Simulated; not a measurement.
**SiCF (sextet): one geometry, many settings**

Aim: run SiCF (sextet) at one geometry under a spread of methods and options, and see what each costs and gives.

Method: the settings change from run to run; program: unnamed code, Gaussian basis.

30 further runs of the same task are left out: 6 for a known fault of the program, 9 that didn't finish, 15 set aside as unsound or not needed.

## 1. What is computed

The geometry is a PBE0/def2-TZVP stationary point (not a proven minimum) of the parent state, kept for this charge and spin.

3 atoms, charge 0, spin multiplicity 6.

Atoms are counted from 1 here; the program's logs count them from 0.

Bond lengths: F1–C2 1.299 Å, C2–Si3 1.895 Å. Angles: F1–C2–Si3 122.9°.

Coordinates:

```csv
atom,x (Å),y (Å),z (Å)
F1,0.00000,-0.22998,1.54827
C2,0.00000,0.55804,0.51584
Si3,0.00000,-0.08307,-1.26792
```

## 2. CASSCF(5,6)/STO-3G

in.yaml

```yaml
crystal:
  periodic: [false, false, false]
  atoms:
    - {symbol: F, position_ang: [0.000000, -0.229980, 1.548266]}
    - {symbol: C, position_ang: [0.000000, 0.558036, 0.515839]}
    - {symbol: Si, position_ang: [0.000000, -0.083073, -1.267920]}
basis:
  gaussian: {orbitals: STO-3G}
magnetization: {spin_polarized: false, initial_magnetization: 5}
correlation: {active_space: {window: {electrons: 5, orbitals: 6}, states: [{multiplicity: 6, weights: [1, 1, 1, 1]}]}}
```

Command:

```sh
dft run in.yaml --threads 1 --pin off --events-out ev --progress --plain --max-ram 2393MiB
```

The program printed:

```text
Functional definition: HF
  name "HF"
  cite "Fock, Z. Phys. 61, 126 (1930) doi:10.1007/BF01340294"
  parent pbe
  exchange = exact_x
  correlation = 0
321 factors; integrals over basis functions are off by at most 5.6e-8 eV
mean field evaluation 1: about -11448.2949 eV, gradient 1.1e1 eV
mean field evaluation 2: about -11448.3996 eV, gradient 1.1e1 eV
mean field evaluation 4: about -11449.5578 eV, gradient 1.9e0 eV
mean field evaluation 8: about -11449.5830 eV, gradient 5.8e-5 eV
mean field -11449.58301520 eV, -420.7644150025 hartree, gradient 2.1e-6 eV, S^2 8.750000; 0 other end points of the search recorded, 0 dependent functions left out
reference -11449.58301520 eV, -420.7644150025 hartree; 17, 12 occupied and 2, 7 virtual orbitals, 321 factors
state -11449.44568390 eV, -420.7593681701 hartree
state -11441.77412906 eV, -420.4774437300 hartree
state -11440.70248032 eV, -420.4380613652 hartree
state -11437.60413975 eV, -420.3241994493 hartree
Total energy: -11442.38160826 eV, -420.4997681786 hartree
```

Wall time 0.21 s (1 thread of Arm Neoverse V1, shared host).

From the report: 6 determinants; active occupations (of the averaged states) 1.00, 1.00, 0.75, 0.75, 0.75, 0.75.

## 3. CCSDT on UHF/STO-3G

in.yaml

```yaml
crystal:
  periodic: [false, false, false]
  atoms:
    - {symbol: F, position_ang: [0.000000, -0.229980, 1.548266]}
    - {symbol: C, position_ang: [0.000000, 0.558036, 0.515839]}
    - {symbol: Si, position_ang: [0.000000, -0.083073, -1.267920]}
basis:
  gaussian: {orbitals: STO-3G}
magnetization: {spin_polarized: true, initial_magnetization: 5}
hamiltonian: {pseudopotentials: {relativity: scalar}}
correlation: {method: ccsdt, electrons: all}
```

The command is unchanged.

The program printed (excerpt; [...] marks lines left out):

```text
Functional definition: HF
  name "HF"
  cite "Fock, Z. Phys. 61, 126 (1930) doi:10.1007/BF01340294"
  parent pbe
[...]
321 factors; integrals over basis functions are off by at most 2.8e-8 eV
[...]
mean field -11464.32644808 eV, -421.3062261675 hartree, gradient 1.5e-6 eV, S^2 8.755005; 0 other end points of the search recorded, 0 dependent functions left out
reference -11464.32644808 eV, -421.3062261675 hartree; 17, 12 occupied and 2, 7 virtual orbitals, 321 factors
second order -1.26576762 eV of doubles, -0.00000000 eV of singles
cycle   1  -1.50949162 eV  change   -2.4e-1 eV  update   6.7e-2
[...]
cycle  14  -1.83108657 eV  change    1.1e-6 eV  update   2.8e-6
Total energy: -11466.15753465 eV, -421.3735173576 hartree
Relativity: scalar
```

Wall time 1.6 s (1 thread of Arm Neoverse V1, shared host).

From the report: ⟨S²⟩ of the determinant 8.755 (pure sextet: 8.75); correlation -1.8311 eV; T1 0.012; largest double amplitude 0.07.

## 4. MP2 on UHF/cc-pVDZ

in.yaml, as its differences from that of step 3:

```diff
@@ -7,5 +7,7 @@
 basis:
-  gaussian: {orbitals: STO-3G}
+  gaussian: {orbitals: cc-pVDZ}
 magnetization: {spin_polarized: true, initial_magnetization: 5}
 hamiltonian: {pseudopotentials: {relativity: scalar}}
-correlation: {method: ccsdt, electrons: all}
+correlation: {method: mp2, electrons: outside_noble_gas}
+scf: {lower_state_search: light}
+output: {forces: true}
```

Same command.

The program printed (excerpt; [...] marks lines left out):

```text
Functional definition: HF
  name "HF"
  cite "Fock, Z. Phys. 61, 126 (1930) doi:10.1007/BF01340294"
  parent pbe
[...]
446 factors; integrals over basis functions are off by at most 1.0e-3 eV
[...]
mean field -11609.44120305 eV, -426.6390950502 hartree, gradient 2.6e-6 eV, S^2 8.761546; 0 other end points of the search recorded, 0 dependent functions left out
7 core orbitals not correlated: weight in the atoms' cores, before any rotation towards them, 1.000 or more for the frozen orbitals, at most 0.000 for the correlated occupied ones
reference -11609.44120305 eV, -426.6390950502 hartree; 10, 5 occupied and 29, 34 virtual orbitals, 446 factors
second order -8.10410486 eV of doubles, -0.00000000 eV of singles
[...]
Total energy: -11617.54530791 eV, -426.9369154107 hartree
Relativity: scalar
Atom 0 at     0.000000    -0.229980     1.548266 Å, force    -0.000000    -0.921230     1.208315 eV/Å
Atom 1 at     0.000000     0.558036     0.515839 Å, force     0.000000     1.131551    -0.621474 eV/Å
Atom 2 at     0.000000    -0.083073    -1.267920 Å, force     0.000000    -0.210320    -0.586841 eV/Å
Dipole moment:    -0.000000    -0.020791    -0.203573 e Å
```

Wall time 0.75 s (1 thread of Arm Neoverse V1, shared host).

From the report: ⟨S²⟩ of the determinant 8.762 (pure sextet: 8.75).

## 5. BCCD(T)/cc-pVDZ

in.yaml

```yaml
crystal:
  periodic: [false, false, false]
  atoms:
    - {symbol: F, position_ang: [0.000000, -0.229980, 1.548266]}
    - {symbol: C, position_ang: [0.000000, 0.558036, 0.515839]}
    - {symbol: Si, position_ang: [0.000000, -0.083073, -1.267920]}
basis:
  gaussian: {orbitals: cc-pVDZ}
magnetization: {spin_polarized: false, initial_magnetization: 5}
hamiltonian: {xc: {name: B3LYP}}
correlation: {method: bccd_t, electrons: valence, diis_vectors: 4}
```

The command is unchanged.

The program printed (excerpt; [...] marks lines left out):

```text
Functional definition: B3LYP
  name "B3LYP"
  cite "Stephens, Devlin, Chabalowski & Frisch, J. Phys. Chem. 98, 11623 (1994) doi:10.1021/j100096a001"
  cite "Becke, Phys. Rev. A 38, 3098 (1988) doi:10.1103/PhysRevA.38.3098"
  cite "Lee, Yang & Parr, Phys. Rev. B 37, 785 (1988) doi:10.1103/PhysRevB.37.785"
  cite "Vosko, Wilk & Nusair, Can. J. Phys. 58, 1200 (1980) doi:10.1139/p80-159"
[...]
446 factors; integrals over basis functions are off by at most 1.0e-3 eV
[...]
mean field -11622.32294212 eV, -427.1124902296 hartree, gradient 2.2e-6 eV, S^2 8.750000; 0 other end points of the search recorded, 0 dependent functions left out
[...]
7 core orbitals not correlated: weight in the atoms' cores, before any rotation towards them, 1.000 or more for the frozen orbitals, at most 0.000 for the correlated occupied ones
reference -11591.35012400 eV, -425.9742601579 hartree; 10, 5 occupied and 29, 34 virtual orbitals, 446 factors
second order -8.79300691 eV of doubles, -0.47015825 eV of singles
cycle   1  -9.04436929 eV  change    2.1e-1 eV  update   9.3e-2
[...]
cycle  11  -9.37875506 eV  change   -2.7e-6 eV  update   1.1e-5
perturbative correction -0.24311139 eV, -0.0089341789 hartree
Total energy: -11600.97199046 eV, -426.3278572281 hartree
```

It took 3 s on 1 thread of Arm Neoverse V1, shared host.

From the report: correlation -9.6219 eV; largest double amplitude 0.05.

## 6. MRCISD+Q(13,9)/STO-3G

in.yaml

```yaml
crystal:
  periodic: [false, false, false]
  atoms:
    - {symbol: F, position_ang: [0.000000, -0.229980, 1.548266]}
    - {symbol: C, position_ang: [0.000000, 0.558036, 0.515839]}
    - {symbol: Si, position_ang: [0.000000, -0.083073, -1.267920]}
basis:
  gaussian: {orbitals: STO-3G}
magnetization: {spin_polarized: false, initial_magnetization: 5}
correlation: {method: fic_mrcisd_q, electrons: outside_noble_gas, active_space: {window: {electrons: 13, orbitals: 9}, states: [{multiplicity: 6, weights: [1, 0.5]}], root: 0}}
accuracy: high
scf: {lower_state_search: off}
```

The command is unchanged.

The program printed (excerpt; [...] marks lines left out):

```text
Functional definition: HF
  name "HF"
  cite "Fock, Z. Phys. 61, 126 (1930) doi:10.1007/BF01340294"
  parent pbe
[...]
326 factors; integrals over basis functions are off by at most 2.4e-8 eV
[...]
mean field -11449.58301521 eV, -420.7644150028 hartree, gradient 2.6e-8 eV, S^2 8.750000; 0 other end points of the search recorded, 0 dependent functions left out
reference -11449.58301521 eV, -420.7644150028 hartree; 17, 12 occupied and 2, 7 virtual orbitals, 326 factors
state -11449.57253074 eV, -420.7640297057 hartree
state -11442.72361364 eV, -420.5123366448 hartree
contracted CI cycle   1: correlation 0.00000000 eV, 0.0000000000 hartree, residual 8.84e0 eV
contracted CI cycle   2: correlation -1.60870940 eV, -0.0591189800 hartree, residual 2.04e0 eV
contracted CI cycle   3: correlation -1.70848362 eV, -0.0627856150 hartree, residual 4.79e-1 eV
[...]
contracted CI cycle   6: correlation -2.46896308 eV, -0.0907327197 hartree, residual 4.89e-2 eV
contracted CI cycle   7: correlation -2.46901668 eV, -0.0907346893 hartree, residual 1.73e-2 eV
contracted CI cycle   8: correlation -2.46902388 eV, -0.0907349538 hartree, residual 6.62e-3 eV
contracted CI cycle   9: correlation -2.46902483 eV, -0.0907349891 hartree, residual 2.18e-3 eV
contracted CI cycle  10: correlation -2.46902492 eV, -0.0907349923 hartree, residual 6.12e-4 eV
contracted CI cycle  11: correlation -2.46902493 eV, -0.0907349926 hartree, residual 1.95e-4 eV
contracted CI cycle  12: correlation -2.46902493 eV, -0.0907349926 hartree, residual 8.51e-5 eV
contracted CI cycle  13: correlation -2.46902493 eV, -0.0907349926 hartree, residual 3.64e-5 eV
state -11442.72361364 eV, -420.5123366448 hartree; corrected -11445.50028943 eV, -420.6143775979 hartree
Total energy: -11451.36998257 eV, -420.8300848423 hartree
Checks for a lower state left out: stability, starts, cluster_reference, orbital_swaps, neighbouring_geometries, increment
```

Wall time 2.7 s (1 thread of Arm Neoverse V1, shared host); peak memory 0.31 GiB.

From the report: 66 determinants; active occupations (of the averaged states) 2.00, 2.00, 2.00, 1.67, 1.33, 1.00, 1.00, 1.00, 1.00.

## 7. HF/STO-3G

in.yaml

```yaml
crystal:
  periodic: [false, false, false]
  atoms:
    - {symbol: F, position_ang: [0.000000, -0.229980, 1.548266]}
    - {symbol: C, position_ang: [0.000000, 0.558036, 0.515839]}
    - {symbol: Si, position_ang: [0.000000, -0.083073, -1.267920]}
basis:
  gaussian: {orbitals: STO-3G, fitting: {mean_field: def2-universal-jkfit}}
magnetization: {spin_polarized: false, initial_magnetization: 5}
hamiltonian: {xc: hf, pseudopotentials: {relativity: scalar}}
output: {orbitals: {seedname: orbitals}}
```

Launched as before.

The program printed:

```text
Functional definition: HF
  name "HF"
  cite "Fock, Z. Phys. 61, 126 (1930) doi:10.1007/BF01340294"
  parent pbe
  exchange = exact_x
  correlation = 0
280 factors; integrals over basis functions are off by at most 7.5e-3 eV
mean field evaluation 1: about -11463.1166 eV, gradient 1.1e1 eV
mean field evaluation 2: about -11464.1419 eV, gradient 3.1e0 eV
mean field evaluation 4: about -11464.2960 eV, gradient 3.6e-1 eV
mean field evaluation 8: about -11464.2976 eV, gradient 6.0e-5 eV
mean field -11464.29755307 eV, -421.3051642955 hartree, gradient 6.0e-5 eV, S^2 8.750000; 0 other end points of the search recorded, 0 dependent functions left out
reference -11464.29755307 eV, -421.3051642955 hartree; 17, 12 occupied and 2, 7 virtual orbitals, 280 factors
Total energy: -11464.29755307 eV, -421.3051642955 hartree
Relativity: scalar
```

Wall time 0.09 s (1 thread of Arm Neoverse V1, shared host).

## 8. CCSD on ROHF/cc-pVDZ

in.yaml

```yaml
crystal:
  periodic: [false, false, false]
  atoms:
    - {symbol: F, position_ang: [0.000000, -0.229980, 1.548266]}
    - {symbol: C, position_ang: [0.000000, 0.558036, 0.515839]}
    - {symbol: Si, position_ang: [0.000000, -0.083073, -1.267920]}
basis:
  gaussian: {orbitals: cc-pVDZ}
magnetization: {spin_polarized: false, initial_magnetization: 5}
correlation: {method: ccsd, electrons: all}
output: {forces: true}
```

Launched as before.

The program printed (excerpt; [...] marks lines left out):

```text
Functional definition: HF
  name "HF"
  cite "Fock, Z. Phys. 61, 126 (1930) doi:10.1007/BF01340294"
  parent pbe
[...]
446 factors; integrals over basis functions are off by at most 1.0e-3 eV
[...]
mean field -11591.95941406 eV, -425.9966511543 hartree, gradient 3.4e-6 eV, S^2 8.750000; 0 other end points of the search recorded, 0 dependent functions left out
[...]
reference -11591.95941406 eV, -425.9966511543 hartree; 17, 12 occupied and 29, 34 virtual orbitals, 446 factors
second order -8.42273155 eV of doubles, -0.09257165 eV of singles
cycle   1  -8.76377251 eV  change   -2.5e-1 eV  update   8.4e-2
[...]
cycle  14  -9.11933874 eV  change   -7.7e-7 eV  update   1.2e-6
[...]
Total energy: -11601.07875280 eV, -426.3317806718 hartree
Atom 0 at     0.000000    -0.229980     1.548266 Å, force     0.000000    -0.915778     1.220102 eV/Å
Atom 1 at     0.000000     0.558036     0.515839 Å, force     0.000000     1.168926    -0.490829 eV/Å
Atom 2 at     0.000000    -0.083073    -1.267920 Å, force    -0.000000    -0.253149    -0.729273 eV/Å
Dipole moment:     0.000000    -0.014893    -0.195335 e Å
```

Run time: 11 s. Hardware: 1 thread of Arm Neoverse V1, shared host.

From the report: correlation -9.1193 eV; T1 0.018; largest double amplitude 0.05.

## 9. HF/def2-SVP

in.yaml, as its differences from that of step 8:

```diff
@@ -7,5 +7,6 @@
 basis:
-  gaussian: {orbitals: cc-pVDZ}
+  gaussian: {orbitals: def2-SVP}
 magnetization: {spin_polarized: false, initial_magnetization: 5}
-correlation: {method: ccsd, electrons: all}
-output: {forces: true}
+hamiltonian: {xc: hf}
+accuracy: high
+output: {orbitals: {seedname: orbitals}}
```

Same command.

The program printed:

```text
Functional definition: HF
  name "HF"
  cite "Fock, Z. Phys. 61, 126 (1930) doi:10.1007/BF01340294"
  parent pbe
  exchange = exact_x
  correlation = 0
870 factors; integrals over basis functions are off by at most 3.6e-9 eV
mean field evaluation 1: about -11584.1938 eV, gradient 1.6e1 eV
mean field evaluation 2: about -11584.2820 eV, gradient 1.7e1 eV
mean field evaluation 4: about -11586.1613 eV, gradient 3.7e0 eV
mean field evaluation 8: about -11586.2398 eV, gradient 2.0e-1 eV
mean field evaluation 16: about -11586.2403 eV, gradient 2.3e-8 eV
mean field -11586.24030375 eV, -425.7864777270 hartree, gradient 2.9e-8 eV, S^2 8.750000; 0 other end points of the search recorded, 0 dependent functions left out
reference -11586.24030375 eV, -425.7864777270 hartree; 17, 12 occupied and 29, 34 virtual orbitals, 870 factors
Total energy: -11586.24030375 eV, -425.7864777270 hartree
```

It took 0.51 s on 1 thread of Arm Neoverse V1, shared host.

## 10. BCCD on ROHF/cc-pVDZ

in.yaml, as its differences from that of step 9:

```diff
@@ -7,6 +7,7 @@
 basis:
-  gaussian: {orbitals: def2-SVP}
+  gaussian: {orbitals: cc-pVDZ}
 magnetization: {spin_polarized: false, initial_magnetization: 5}
-hamiltonian: {xc: hf}
+correlation: {method: bccd, electrons: outside_noble_gas}
 accuracy: high
-output: {orbitals: {seedname: orbitals}}
+scf: {omitted_lower_state_checks: [cluster_reference]}
+output: {forces: true}
```

Same command.

The program printed (excerpt; [...] marks lines left out):

```text
Functional definition: HF
  name "HF"
  cite "Fock, Z. Phys. 61, 126 (1930) doi:10.1007/BF01340294"
  parent pbe
[...]
930 factors; integrals over basis functions are off by at most 3.1e-9 eV
[...]
mean field -11591.95956603 eV, -425.9966567393 hartree, gradient 2.9e-8 eV, S^2 8.750000; 0 other end points of the search recorded, 0 dependent functions left out
7 core orbitals not correlated: weight in the atoms' cores, before any rotation towards them, 1.000 or more for the frozen orbitals, at most 0.000 for the correlated occupied ones
reference -11591.95956603 eV, -425.9966567393 hartree; 10, 5 occupied and 29, 34 virtual orbitals, 930 factors
second order -8.16293420 eV of doubles, -0.09142750 eV of singles
cycle   1  -8.54047499 eV  change   -2.8e-1 eV  update   8.3e-2
[...]
cycle  25  -8.84274344 eV  change   1.3e-11 eV  update  7.9e-10
[...]
Total energy: -11600.80230947 eV, -426.3216215667 hartree
Atom 0 at     0.000000    -0.229980     1.548266 Å, force     0.000000    -0.896383     1.200736 eV/Å
Atom 1 at     0.000000     0.558036     0.515839 Å, force    -0.000000     1.163152    -0.426139 eV/Å
Atom 2 at     0.000000    -0.083073    -1.267920 Å, force     0.000000    -0.266769    -0.774597 eV/Å
Dipole moment:     0.000000    -0.012716    -0.200975 e Å
Checks for a lower state left out: cluster_reference
```

It took 14 s on 1 thread of Arm Neoverse V1, shared host; peak memory 0.29 GiB.

From the report: correlation -8.8427 eV; largest double amplitude 0.05.

## 11. All runs side by side

Where basis and cores are those of an earlier UCCSDT(Q)/cc-pVDZ run (-11601.0877 eV), and the state is the same kind, the miss against it is given.

| level | correlated | functions | energy (eV) | from UCCSDT(Q) (meV) | time |
| --- | --- | --- | --- | --- | --- |
| CASSCF(5,6)/STO-3G (mean of several states) |  | 19 | -11442.3816 |  | 0.21 s |
| CCSDT on UHF/STO-3G (relativity set) | all | 19 | -11466.1575 |  | 1.6 s |
| MP2 on UHF/cc-pVDZ (relativity set) | outside noble gas | 46 | -11617.5453 |  | 0.75 s |
| BCCD(T)/cc-pVDZ (on B3LYP orbitals) | valence | 46 | -11600.9720 | 115.7 | 3 s |
| MRCISD+Q(13,9)/STO-3G (lowest root of an average) | outside noble gas | 19 | -11451.3700 |  | 2.7 s |
| HF/STO-3G (relativity set) |  | 19 | -11464.2976 |  | 0.09 s |
| CCSD on ROHF/cc-pVDZ | all | 46 | -11601.0788 |  | 11 s |
| HF/def2-SVP |  | 46 | -11586.2403 |  | 0.51 s |
| BCCD on ROHF/cc-pVDZ | outside noble gas | 46 | -11600.8023 | 285.4 | 14 s |

## 12. Summary of results

```
quantity                               value
    runs                                   9
quickest  HF/STO-3G (relativity set), 0.09 s
 slowest          BCCD on ROHF/cc-pVDZ, 14 s
```

Total energies in different bases, with other cores or another treatment of relativity can't be set against each other. BCCD on ROHF/cc-pVDZ took 150 times as long as HF/STO-3G (relativity set); the jobs differ in more than the method. Among the correlated runs with a miss given, it spans +116 to +285 meV. Cores frozen from Kohn-Sham orbitals shift the total energy.
